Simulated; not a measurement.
# How well does each level of theory give the electronic dielectric constant ε∞ of fluorite CdF2?

Reference value: 2.4 (measured, 300 K, not corrected to a static lattice; as tabulated in Rakita et al. (2019), arXiv:1907.03971).

| level (code) | value | cell (Å³/atom) |
|---|---|---|
| LDA | 2.93 | 12.39 |
| PBE | … | 13.72 |
| PBEsol | 2.91 | 13.00 |
| r²SCAN | 2.65 | 13.03 |

**Question.** Some entries are withheld; supply them.

**Answer.** 
- PBE, value: 2.86

Differences against the reference: LDA +22 %, PBE +19.2 %, PBEsol +21 %, r²SCAN +10.4 %.

Closest of these to the reference: r²SCAN (+10.4 %). Farthest off: LDA (+22 %), PBEsol (+21 %). No level tried lands within 10 %. All 4 levels lie above the reference.

The reference has no zero-point or thermal correction, while the calculations are for a static lattice, so the differences are not the levels' errors alone.  Each level is taken at its own relaxed cell. Cutoffs differ between the levels. The program's density-functional and Hartree–Fock values are scalar-relativistic unless marked +SOC, with PAW data made under PBE.

Differences are worked out from the printed values.
